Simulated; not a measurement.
Question: K (bcc (W type), space group No. 229) is relaxed with PBEsol in a plane-wave PAW code. What lattice parameters of the conventional cell result?

Answer: a = 5.213 Å.

Measured, for comparison: a (Å) 5.212 [static lattice; 0 K; as given in Gábor I. Csonka, John P. Perdew, Adrienn Ruzsinszky et al., Physical Review B (2009), arXiv:0903.4037] against 5.213. The calculation is for a static lattice.

Space group Im-3m (bcc (W type)). The PBEsol relaxation kept the symmetry of its start.

Potentials: the later of the program's two PAW sets.
